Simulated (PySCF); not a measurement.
# Ethane, 1,1-difluoro- (C₂H₄F₂): NMR shifts, spin-spin couplings and electronic excitations in gas and solvents

Aim: compute the NMR shifts, spin-spin couplings and electronic excitations of Ethane, 1,1-difluoro- (C₂H₄F₂) (`CC(F)F`), and see what a dielectric continuum does where one was used.

Programs: PySCF 2.14.0, with density-fitted response routines of our own. Each step states its level of theory. These are calculated values for one molecule, in the gas phase or a continuum, unless marked as measured. Atoms count from 0, in the outputs and in this text.

**The experiment to reproduce.**

From M. E. Harding, PhD thesis, Mainz 2008 (Harding, Lenhart, Auer, Gauss, JCP 2008, 128, 244111), for the gas: 19F shielding of F2, F3 306 ppm.

NIST CCCBDB Release 22 (SRD 101), experimental dipoles reports, for the gas: dipole moment 2.262 D.

The runs below are set against these values where they give the same quantity.

### 1 The molecule as given

8 atoms, charge 0, multiplicity 1; geometry from: GFN2-xTB. The atoms were then displaced at random by about 0.01 Å, so the start is not that level's minimum.

Bonds of the start (Å): C0–C1 1.49, C1–F2 1.35, C1–F3 1.37, C0–H4 1.11, C0–H5 1.06, C0–H6 1.11, C1–H7 1.11.

### 2 Relaxing the molecule at PBE0-D3(BJ)/def2-TZVP

Job settings and geometry (Å):

```
{"job": {"xc": "PBE0", "basis": "def2-TZVP", "d3": "d3bj", "grid": 2, "shake": 0.01, "kind": "geom"}, "charge": 0, "multiplicity": 1}
C     -0.760940    -0.182420     0.010060
C      0.696060     0.129970     0.061370
F      1.379200    -0.760470    -0.691480
F      1.007840     1.357570    -0.465250
H     -1.119540    -0.119660    -1.038090
H     -0.975940    -1.143430     0.403100
H     -1.308630     0.581420     0.591480
H      1.137080     0.117860     1.076350
```

On the command line:

```bash
$ OMP_NUM_THREADS=1 python probes_run.py task.json out
```

This one command runs all jobs of the session in turn.

Standard output:

```text
step   0  E = -278.14552312  max force = 0.036346
step   1  E = -278.14525890  max force = 0.014883
step   2  E = -278.14712086  max force = 0.006086
step   3  E = -278.14734992  max force = 0.000913
step   4  E = -278.14740795  max force = 0.000866
step   5  E = -278.14749603  max force = 0.002007
step   6  E = -278.14754395  max force = 0.001435
step   7  E = -278.14756183  max force = 0.000414
step   8  E = -278.14756408  max force = 0.000149
optimisation converged
```

Run time: 48 s. Hardware: 1 thread of Arm Neoverse V1, shared host; peak memory 0.59 GiB.

The steps of the relaxation: (the energy doesn't fall at every step)

| step | energy from step 0 (eV) | largest force component (eV/Å) |
| --- | --- | --- |
| 0 | 0.0000 | 1.8690 |
| 1 | 0.0072 | 0.7653 |
| 2 | -0.0435 | 0.3130 |
| 3 | -0.0497 | 0.0469 |
| 4 | -0.0513 | 0.0445 |
| 5 | -0.0537 | 0.1032 |
| 6 | -0.0550 | 0.0738 |
| 7 | -0.0555 | 0.0213 |
| 8 | -0.0555 | 0.0077 |

Close pairs (by a distance rule), those that changed most:

| bond | before (Å) | after (Å) | change (Å) |
| --- | --- | --- | --- |
| C0–H5 | 1.060 | 1.090 | +0.030 |
| C0–H4 | 1.110 | 1.091 | -0.019 |
| C0–H6 | 1.105 | 1.090 | -0.015 |
| C1–H7 | 1.107 | 1.095 | -0.012 |
| C1–F3 | 1.372 | 1.361 | -0.011 |
| C1–F2 | 1.351 | 1.361 | +0.009 |
| C0–C1 | 1.491 | 1.497 | +0.006 |

The end geometry stands in the next job.

| at the end point | value |
| --- | --- |
| point group (found at 0.08 Å tolerance) | Cs |
| rotational constants (GHz, main isotopes) | 9.540, 9.028, 5.203 |
| dipole moment (D) | 2.19 |

### 3 NMR shieldings: PBE0/pcSseg-2

Job settings and geometry (Å):

```
{"job": {"kind": "nmr", "xc": "PBE0", "basis": "pcSseg-2"}, "charge": 0, "multiplicity": 1}
C     -0.547539    -0.019450    -0.562738
C      0.460274    -0.021757     0.544525
F      1.576868    -0.700264     0.164621
F      0.846308     1.250402     0.834087
H     -0.112631     0.448486    -1.446952
H     -0.837340    -1.043089    -0.801704
H     -1.432277     0.539993    -0.257368
H      0.100939    -0.475377     1.473989
```

Level: GIAO PBE0/pcSseg-2 NMR shielding, non-relativistic, gas phase.

Standard output:

```text
coarse grid: 6824 points
cycle   1  E = -278.0678318629  dE =  3.704e-01  |g| = 6.851e-01  |ddm| = 1.706e+00
cycle   2  E = -278.0000567047  dE =  6.778e-02  |g| = 9.821e-01  |ddm| = 6.959e-01
cycle   3  E = -278.1430114490  dE = -1.430e-01  |g| = 6.462e-02  |ddm| = 4.062e-01
cycle   4  E = -278.1436932713  dE = -6.818e-04  |g| = 2.639e-02  |ddm| = 4.347e-02
cycle   5  E = -278.1438466438  dE = -1.534e-04  |g| = 3.034e-03  |ddm| = 1.632e-02
cycle   6  E = -278.1438482817  dE = -1.638e-06  |g| = 4.503e-04  |ddm| = 1.864e-03
final grid: 67112 points
cycle   7  E = -278.1439205521  dE = -7.995e-05  |g| = 6.300e-03  |ddm| = 2.714e-02
cycle   8  E = -278.1439160196  dE =  4.532e-06  |g| = 8.309e-03  |ddm| = 6.627e-03
cycle   9  E = -278.1439286002  dE = -1.258e-05  |g| = 8.030e-04  |ddm| = 3.675e-03
cycle  10  E = -278.1439286877  dE = -8.756e-08  |g| = 3.022e-04  |ddm| = 5.717e-04
cycle  11  E = -278.1439287032  dE = -1.546e-08  |g| = 2.861e-05  |ddm| = 1.621e-04
cycle  12  E = -278.1439287033  dE = -1.195e-10  |g| = 1.071e-05  |ddm| = 2.069e-05
converged SCF energy = -278.1439287033

GIAO shielding tensors (ppm)
atom      isotropic    diamagn.    paramagn.     s11        s22        s33       span
  0 C      163.316     244.320     -81.005    147.269    155.747    186.931     39.662
  1 C       61.528     235.563    -174.035     38.232     64.349     82.004     43.771
  2 F      299.045     467.901    -168.856    189.902    334.914    372.319    182.417
  3 F      299.095     467.934    -168.839    190.068    334.913    372.304    182.235
  4 H       29.969      29.699       0.269     27.139     28.324     34.442      7.303
  5 H       30.187      29.780       0.407     26.741     28.024     35.795      9.054
  6 H       30.186      29.793       0.394     26.744     28.020     35.795      9.051
  7 H       25.480      28.652      -3.172     23.484     24.442     28.515      5.031
```

Wall time 11 s (1 thread of Arm Neoverse V1, shared host); peak memory 0.94 GiB.

Shifts follow as δ = σ(reference) − σ, with reference shieldings (ppm) from runs at the same level and on the same kind of geometry: 1H TMS 31.52, 13C TMS 186.0, 19F CFCl3 174.3. The references are single molecules in the gas phase, so shifts against H2O, NH3, PH3, H3PO4 or CFCl3 are not on the usual liquid scales and can be off by tens of ppm. Atoms listed in one row are averaged.

| atoms | environment | σ (ppm) | δ (ppm) | measured |
| --- | --- | --- | --- | --- |
| C1 | sp3 CH bonded to 2 F | 61.5 | 124.5 | – |
| C0 | methyl carbon | 163.3 | 22.7 | – |
| H7 | hydrogen on an sp3 CH bonded to 2 F | 25.48 | 6.04 | – |
| H4, H5, H6 | hydrogen on a methyl carbon | 30.11 | 1.41 | – |
| F2, F3 | fluorine of a CF2 group | 299.1 | -124.8 | 306.0 (σ) |

Measured values: gas, 300 K; M. E. Harding, PhD thesis, Mainz 2008 (Harding, Lenhart, Auer, Gauss, JCP 2008, 128, 244111). (σ) marks an absolute shielding.

Charges from the same density, by scheme (e):

| atoms | Mulliken | IAO | Hirshfeld | ESP fit |
| --- | --- | --- | --- | --- |
| C0 | -0.05 | -0.47 | -0.14 | -0.58 |
| C1 | 0.49 | 0.46 | 0.14 | 0.55 |
| F2, F3 | -0.28 | -0.32 | -0.11 | -0.26 |

Mayer bond orders: C0–C1 1.00, C1–F2 0.96, C1–F3 0.96.

### 4 Nuclear shieldings: KT3/pcSseg-2

The job, as its differences from that of step 3:

```diff
@@ -1,2 +1,2 @@
-{"job": {"kind": "nmr", "xc": "PBE0", "basis": "pcSseg-2"}, "charge": 0, "multiplicity": 1}
+{"job": {"kind": "nmr", "xc": "KT3", "basis": "pcSseg-2", "pop": false}, "charge": 0, "multiplicity": 1}
 C     -0.547539    -0.019450    -0.562738
```

Level: GIAO KT3/pcSseg-2 NMR shielding, non-relativistic, gas phase.

Standard output:

```text
coarse grid: 6824 points
cycle   1  E = -281.8987268217  dE =  3.607e-01  |g| = 8.896e-01  |ddm| = 1.678e+00
cycle   2  E = -281.6119810861  dE =  2.867e-01  |g| = 1.616e+00  |ddm| = 1.429e+00
cycle   3  E = -282.0190247911  dE = -4.070e-01  |g| = 1.343e-01  |ddm| = 1.044e+00
cycle   4  E = -282.0224580836  dE = -3.433e-03  |g| = 5.434e-02  |ddm| = 1.101e-01
cycle   5  E = -282.0231582596  dE = -7.002e-04  |g| = 6.539e-03  |ddm| = 3.655e-02
cycle   6  E = -282.0231664620  dE = -8.202e-06  |g| = 1.573e-03  |ddm| = 6.343e-03
final grid: 67112 points
cycle   7  E = -282.0237977693  dE = -3.154e-04  |g| = 2.323e-02  |ddm| = 9.314e-02
cycle   8  E = -282.0236331856  dE =  1.646e-04  |g| = 4.021e-02  |ddm| = 2.780e-02
cycle   9  E = -282.0238688954  dE = -2.357e-04  |g| = 1.991e-03  |ddm| = 1.870e-02
cycle  10  E = -282.0238695891  dE = -6.936e-07  |g| = 7.721e-04  |ddm| = 1.607e-03
cycle  11  E = -282.0238697323  dE = -1.433e-07  |g| = 7.420e-05  |ddm| = 6.657e-04
cycle  12  E = -282.0238697332  dE = -8.836e-10  |g| = 2.296e-05  |ddm| = 5.618e-05
converged SCF energy = -282.0238697332

GIAO shielding tensors (ppm)
atom      isotropic    diamagn.    paramagn.     s11        s22        s33       span
  0 C      160.719     244.600     -83.881    145.217    152.408    184.530     39.313
  1 C       59.493     235.963    -176.470     35.526     63.625     79.327     43.801
  2 F      283.979     469.850    -185.871    176.470    324.598    350.869    174.399
  3 F      284.029     469.891    -185.862    176.634    324.606    350.848    174.215
  4 H       30.134      30.074       0.060     27.562     28.578     34.262      6.700
  5 H       30.277      30.105       0.171     26.993     28.268     35.569      8.576
  6 H       30.276      30.122       0.154     26.996     28.264     35.569      8.574
  7 H       25.375      28.881      -3.506     23.426     24.401     28.299      4.873
```

Wall time 15 s (1 thread of Arm Neoverse V1, shared host); peak memory 0.91 GiB.

Key values: δ C1 123.7, C0 22.5, F2 -138.5, H7 6.25, H4 1.40 ppm (means over like atoms).

### 5 NMR shieldings: wB97X-D/pcSseg-2

The job, as its differences from that of step 4:

```diff
@@ -1,2 +1,2 @@
-{"job": {"kind": "nmr", "xc": "KT3", "basis": "pcSseg-2", "pop": false}, "charge": 0, "multiplicity": 1}
+{"job": {"kind": "nmr", "xc": "wB97X-D", "basis": "pcSseg-2", "pop": false}, "charge": 0, "multiplicity": 1}
 C     -0.547539    -0.019450    -0.562738
```

Method: GIAO wB97X-D/pcSseg-2 NMR shielding, non-relativistic, gas phase.

Standard output:

```text
coarse grid: 6824 points
cycle   1  E = -278.2557667388  dE =  4.350e-01  |g| = 7.510e-01  |ddm| = 1.702e+00
cycle   2  E = -278.2421413291  dE =  1.363e-02  |g| = 8.787e-01  |ddm| = 6.201e-01
cycle   3  E = -278.3494126064  dE = -1.073e-01  |g| = 4.565e-02  |ddm| = 3.070e-01
cycle   4  E = -278.3497442292  dE = -3.316e-04  |g| = 1.824e-02  |ddm| = 2.970e-02
cycle   5  E = -278.3498141258  dE = -6.990e-05  |g| = 3.430e-03  |ddm| = 1.350e-02
cycle   6  E = -278.3498169905  dE = -2.865e-06  |g| = 4.332e-04  |ddm| = 2.689e-03
final grid: 67112 points
cycle   7  E = -278.3508275929  dE = -1.902e-04  |g| = 1.104e-02  |ddm| = 3.382e-02
cycle   8  E = -278.3508251183  dE =  2.475e-06  |g| = 1.224e-02  |ddm| = 8.220e-03
cycle   9  E = -278.3508447382  dE = -1.962e-05  |g| = 5.252e-04  |ddm| = 4.025e-03
cycle  10  E = -278.3508447839  dE = -4.571e-08  |g| = 3.073e-04  |ddm| = 5.149e-04
cycle  11  E = -278.3508448033  dE = -1.940e-08  |g| = 2.722e-05  |ddm| = 1.968e-04
cycle  12  E = -278.3508448036  dE = -2.855e-10  |g| = 7.688e-06  |ddm| = 5.166e-05
converged SCF energy = -278.3508448036

GIAO shielding tensors (ppm)
atom      isotropic    diamagn.    paramagn.     s11        s22        s33       span
  0 C      163.122     244.212     -81.090    146.984    155.795    186.587     39.603
  1 C       61.900     236.069    -174.169     38.429     64.365     82.906     44.477
  2 F      303.980     467.522    -163.541    195.026    339.620    377.295    182.269
  3 F      304.030     467.552    -163.522    195.187    339.608    377.295    182.108
  4 H       30.033      29.688       0.345     27.165     28.414     34.521      7.357
  5 H       30.280      29.799       0.481     26.837     28.124     35.878      9.041
  6 H       30.280      29.813       0.467     26.840     28.120     35.879      9.039
  7 H       25.657      28.659      -3.003     23.670     24.628     28.673      5.002
```

It took 13 s on 1 thread of Arm Neoverse V1, shared host; peak memory 0.96 GiB.

Key values: δ C1 124.4, C0 23.2, F2 -119.1, H7 5.98, H4 1.44 ppm (means over like atoms).

### 6 Nuclear shieldings: B97-2/pcSseg-2

The job, as its differences from that of step 5:

```diff
@@ -1,2 +1,2 @@
-{"job": {"kind": "nmr", "xc": "wB97X-D", "basis": "pcSseg-2", "pop": false}, "charge": 0, "multiplicity": 1}
+{"job": {"kind": "nmr", "xc": "B97-2", "basis": "pcSseg-2", "pop": false}, "charge": 0, "multiplicity": 1}
 C     -0.547539    -0.019450    -0.562738
```

Method: GIAO B97-2/pcSseg-2 NMR shielding, non-relativistic, gas phase.

Standard output:

```text
coarse grid: 6824 points
cycle   1  E = -278.2615974742  dE =  3.631e-01  |g| = 7.303e-01  |ddm| = 1.710e+00
cycle   2  E = -278.1729794380  dE =  8.862e-02  |g| = 1.078e+00  |ddm| = 7.586e-01
cycle   3  E = -278.3452477479  dE = -1.723e-01  |g| = 6.933e-02  |ddm| = 4.574e-01
cycle   4  E = -278.3460858971  dE = -8.381e-04  |g| = 2.767e-02  |ddm| = 4.865e-02
cycle   5  E = -278.3462581818  dE = -1.723e-04  |g| = 3.051e-03  |ddm| = 1.698e-02
cycle   6  E = -278.3462598050  dE = -1.623e-06  |g| = 5.398e-04  |ddm| = 1.960e-03
final grid: 67112 points
cycle   7  E = -278.3421972681  dE = -9.006e-05  |g| = 6.591e-03  |ddm| = 3.424e-02
cycle   8  E = -278.3421934040  dE =  3.864e-06  |g| = 8.301e-03  |ddm| = 6.059e-03
cycle   9  E = -278.3422027532  dE = -9.349e-06  |g| = 7.631e-04  |ddm| = 3.537e-03
cycle  10  E = -278.3422028452  dE = -9.196e-08  |g| = 2.636e-04  |ddm| = 4.948e-04
cycle  11  E = -278.3422028613  dE = -1.609e-08  |g| = 2.494e-05  |ddm| = 1.716e-04
cycle  12  E = -278.3422028614  dE = -8.589e-11  |g| = 8.024e-06  |ddm| = 1.726e-05
converged SCF energy = -278.3422028614

GIAO shielding tensors (ppm)
atom      isotropic    diamagn.    paramagn.     s11        s22        s33       span
  0 C      162.676     244.760     -82.084    147.157    155.243    185.629     38.472
  1 C       61.948     236.116    -174.168     38.776     64.979     82.087     43.311
  2 F      300.887     468.498    -167.611    193.090    337.482    372.090    179.000
  3 F      300.936     468.532    -167.596    193.252    337.483    372.073    178.821
  4 H       30.071      29.843       0.228     27.282     28.468     34.462      7.179
  5 H       30.287      29.910       0.378     26.895     28.175     35.792      8.897
  6 H       30.287      29.924       0.363     26.898     28.170     35.792      8.894
  7 H       25.590      28.739      -3.150     23.607     24.577     28.585      4.979
```

Wall time 9.8 s (1 thread of Arm Neoverse V1, shared host); peak memory 0.94 GiB.

This run: δ C1 123.4, C0 22.7, F2 -124.9, H7 6.05, H4 1.42 ppm (means over like atoms).

### 7 Nuclear shieldings: WP04/pcSseg-2 in chloroform

The job, as its differences from that of step 6:

```diff
@@ -1,2 +1,2 @@
-{"job": {"kind": "nmr", "xc": "B97-2", "basis": "pcSseg-2", "pop": false}, "charge": 0, "multiplicity": 1}
+{"job": {"kind": "nmr", "xc": "WP04", "basis": "pcSseg-2", "pop": false, "solvent": "chloroform"}, "charge": 0, "multiplicity": 1}
 C     -0.547539    -0.019450    -0.562738
```

Level: GIAO WP04/pcSseg-2 NMR shielding, non-relativistic, IEF-PCM chloroform.

Standard output:

```text
coarse grid: 6824 points
cycle   1  E = -283.6761067984  dE =  3.578e-01  |g| = 1.078e+00  |ddm| = 1.673e+00
cycle   2  E = -283.4371677354  dE =  2.389e-01  |g| = 1.667e+00  |ddm| = 1.094e+00
cycle   3  E = -283.8402463370  dE = -4.031e-01  |g| = 1.304e-01  |ddm| = 7.248e-01
cycle   4  E = -283.8433594658  dE = -3.113e-03  |g| = 4.684e-02  |ddm| = 9.170e-02
cycle   5  E = -283.8438693095  dE = -5.098e-04  |g| = 6.002e-03  |ddm| = 2.937e-02
cycle   6  E = -283.8438758673  dE = -6.558e-06  |g| = 2.130e-03  |ddm| = 4.403e-03
final grid: 67112 points
cycle   7  E = -283.8429452054  dE = -1.237e-04  |g| = 9.584e-03  |ddm| = 3.701e-02
cycle   8  E = -283.8429278165  dE =  1.739e-05  |g| = 1.417e-02  |ddm| = 9.833e-03
cycle   9  E = -283.8429613738  dE = -3.356e-05  |g| = 1.098e-03  |ddm| = 5.809e-03
cycle  10  E = -283.8429615271  dE = -1.533e-07  |g| = 4.776e-04  |ddm| = 7.275e-04
cycle  11  E = -283.8429615727  dE = -4.551e-08  |g| = 4.953e-05  |ddm| = 2.639e-04
cycle  12  E = -283.8429615731  dE = -4.040e-10  |g| = 1.439e-05  |ddm| = 3.239e-05
converged SCF energy = -283.8429615731

GIAO shielding tensors (ppm)
atom      isotropic    diamagn.    paramagn.     s11        s22        s33       span
  0 C      151.420     243.562     -92.142    135.766    144.238    174.258     38.491
  1 C       44.286     236.741    -192.455     19.792     48.943     64.122     44.329
  2 F      307.015     472.189    -165.174    194.014    350.843    376.189    182.175
  3 F      307.058     472.219    -165.161    194.154    350.846    376.173    182.020
  4 H       30.186      29.921       0.265     27.442     28.727     34.388      6.947
  5 H       30.288      29.875       0.412     27.030     28.270     35.563      8.534
  6 H       30.287      29.889       0.398     27.032     28.265     35.563      8.531
  7 H       25.695      28.472      -2.777     23.847     24.800     28.438      4.591
```

It took 10 s on 1 thread of Arm Neoverse V1, shared host; peak memory 0.95 GiB.

In short: δ C1 130.8, C0 23.7, F2 -128.1, H7 6.17, H4 1.62 ppm (means over like atoms).

(Part 1 of 3 ends here.)
